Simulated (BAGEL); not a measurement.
**SO2 (sulfur dioxide): HF/STO-3G (density fitting with cc-pvqz-jkfit)**

What is the vertical ionisation energy of SO2 (sulfur dioxide) at HF/STO-3G (density fitting with cc-pvqz-jkfit)? 

Program for the calculation: BAGEL 1.2.2.

4 further runs of the same task are left out: 3 that didn't finish, 1 set aside as unsound or not needed.

**What was measured.**

From NIST CCCBDB, for the gas: vertical ionisation energy 12.5 eV.

The results are compared with them further down.

## (1) Starting point

SO2: 3 atoms, total charge 0, spin state singlet. SMILES: `O=S=O`. The shape is that of a PBE0-D4/def2-TZVP optimisation.

Bond lengths: O1–S2 1.431 Å, S2–O3 1.431 Å. Angles: O1–S2–O3 118.9°.

## (2) A single-point energy at HF/STO-3G (density fitting with cc-pvqz-jkfit)

Input file calc.json:

```json
{ "bagel" : [

{
  "title" : "molecule",
  "basis" : "sto-3g",
  "df_basis" : "cc-pvqz-jkfit",
  "angstrom" : true,
  "geometry" : [
    { "atom" : "O", "xyz" : [   -0.974420,    0.645900,   -0.459510 ] },
    { "atom" : "S", "xyz" : [    0.269520,    0.357380,    0.186790 ] },
    { "atom" : "O", "xyz" : [    0.704900,   -1.003280,    0.272720 ] }
  ]
},
{
  "title" : "hf"
},
{
  "title" : "print",
  "file" : "orbitals.molden",
  "orbitals" : true
}

]}
```

The run is started by

```sh
$ BAGEL_NUM_THREADS=1 BAGEL calc.json > calc.out
```

Log:

```text
* using 1 threads per process

  ===============================================================
  ===============================================================

  *** Geometry ***

  { "atom" : "O", "xyz" : [     -1.841387,      1.220574,     -0.868348 ] },
  { "atom" : "S", "xyz" : [      0.509319,      0.675350,      0.352982 ] },
  { "atom" : "O", "xyz" : [      1.332068,     -1.895924,      0.515366 ] },

  Number of auxiliary basis functions:      360

  Since a DF basis is specified, we compute 2- and 3-index integrals:
    o Being stored without compression. Storage requirement is 0.001 GB

  Number of basis functions:       19
  Number of electrons      :       32

    * METHOD: MOLECULE                             0.07

  *** RHF ***

  === Nuclear Repulsion ===
   108.3938218340

      * DIIS with orbital gradients will be used.

  === RHF iteration (sto-3g) ===
      0       -540.44515320          0.03592029           0.01
      1       -540.58422686          0.01323600           0.01
      2       -540.60226159          0.00128543           0.01
      3       -540.60272678          0.00014751           0.01
      4       -540.60273564          0.00004401           0.01
      5       -540.60273636          0.00001281           0.01
      6       -540.60273643          0.00000137           0.01
      7       -540.60273643          0.00000079           0.01
      8       -540.60273643          0.00000016           0.01
      9       -540.60273643          0.00000003           0.01
     10       -540.60273643          0.00000001           0.01
    * SCF iteration converged.

    * Permanent dipole moment:
           (   -0.383932,    -0.509089,    -0.266083) a.u.

    * METHOD: HF                                   0.10

    * METHOD: PRINT                                0.00

  ===============================================================
```

Wall time 0.3 s (1 thread of Arm Neoverse V1, shared host).

## (3) The doublet cation at the same level

Input file input.json:

```json
{ "bagel" : [

{
  "title" : "molecule",
  "basis" : "sto-3g",
  "df_basis" : "cc-pvqz-jkfit",
  "angstrom" : "true",
  "geometry" : [
    { "atom" : "O", "xyz" : [      -0.974420,       0.645900,      -0.459510 ] },
    { "atom" : "S", "xyz" : [       0.269520,       0.357380,       0.186790 ] },
    { "atom" : "O", "xyz" : [       0.704900,      -1.003280,       0.272720 ] }
  ]
},

{
  "title" : "uhf",
  "charge" : 1,
  "nopen" : 1
},

{
  "title" : "print",
  "file" : "orbitals.molden",
  "orbitals" : "true"
}

]}
```

The run is started by

```sh
$ BAGEL_NUM_THREADS=1 BAGEL input.json > input.out
```

Log:

```text
* using 1 threads per process

  ===============================================================
  ===============================================================

  *** Geometry ***

  { "atom" : "O", "xyz" : [     -1.841387,      1.220574,     -0.868348 ] },
  { "atom" : "S", "xyz" : [      0.509319,      0.675350,      0.352982 ] },
  { "atom" : "O", "xyz" : [      1.332068,     -1.895924,      0.515366 ] },

  Number of auxiliary basis functions:      360

  Since a DF basis is specified, we compute 2- and 3-index integrals:
    o Being stored without compression. Storage requirement is 0.001 GB

  Number of basis functions:       19
  Number of electrons      :       32

    * METHOD: MOLECULE                             0.08

  *** Open-shell HF ***

  === Nuclear Repulsion ===
   108.3938218340

      * DIIS with orbital gradients will be used.

  === UHF iteration (sto-3g) ===
      0       -540.15902962          0.06877378           0.01
      1       -540.28838775          0.03843076           0.01
      2       -540.31848704          0.01774693           0.01
      3       -540.32803381          0.00208913           0.01
      4       -540.32904271          0.00066042           0.01
      5       -540.32921046          0.00014469           0.01
      6       -540.32924470          0.00006245           0.01
      7       -540.32926174          0.00001872           0.01
      8       -540.32926580          0.00001489           0.01
      9       -540.32926692          0.00000814           0.01
     10       -540.32926804          0.00000505           0.01
     11       -540.32926852          0.00000411           0.01
     12       -540.32926899          0.00000216           0.01
     13       -540.32926901          0.00000110           0.01
     14       -540.32926902          0.00000107           0.01
     15       -540.32926902          0.00000089           0.01
     16       -540.32926902          0.00000110           0.01
     17       -540.32926901          0.00000074           0.01
     18       -540.32926901          0.00000043           0.01
     19       -540.32926901          0.00000036           0.01
     20       -540.32926901          0.00000032           0.01
     21       -540.32926901          0.00000025           0.01
     22       -540.32926902          0.00000014           0.01
     23       -540.32926902          0.00000017           0.01
     24       -540.32926902          0.00000010           0.01
     25       -540.32926902          0.00000010           0.01
     26       -540.32926902          0.00000010           0.01
     27       -540.32926902          0.00000009           0.01
     28       -540.32926902          0.00000009           0.01
     29       -540.32926902          0.00000008           0.01
     30       -540.32926902          0.00000009           0.01
     31       -540.32926902          0.00000008           0.01
     32       -540.32926902          0.00000007           0.01
     33       -540.32926902          0.00000005           0.01
     34       -540.32926902          0.00000003           0.01
     35       -540.32926902          0.00000002           0.01
     36       -540.32926902          0.00000001           0.01
     37       -540.32926902          0.00000001           0.01
    * SCF iteration converged.

    * S^2 (UHF) is 0.8076

    * Permanent dipole moment:
           (   -0.289581,    -0.383980,    -0.200693) a.u.

    * METHOD: UHF                                  0.49

    * METHOD: PRINT                                0.00

  ===============================================================
```

It took 0.69 s on 1 thread of Arm Neoverse V1, shared host.

## (4) Outcome

Level: HF/STO-3G (density fitting with cc-pvqz-jkfit).

| quantity | value |
| --- | --- |
| singlet SO2: total energy | -540.60274 Eh |
| singlet SO2: dipole moment | 1.76 D |
| singlet SO2: HOMO energy | -7.68 eV |
| singlet SO2: LUMO energy | 4.68 eV |
| singlet SO2: HOMO–LUMO gap | 12.36 eV |
| doublet cation: total energy | -540.32927 Eh |
| doublet cation: ⟨S²⟩ | 0.808 |
| vertical ionisation energy (to the doublet cation) | 7.441 eV |

**Reading.** The vertical ionisation energy comes to 7.44 eV (172 kcal/mol). The negative HOMO energy of the first species, 7.68 eV, lies 0.23 eV above that difference. The measured vertical value is 12.50 eV (NIST CCCBDB): this level is 5.06 eV (40 %) too low. In a minimal basis such a difference can be off by several eV, whatever the method.
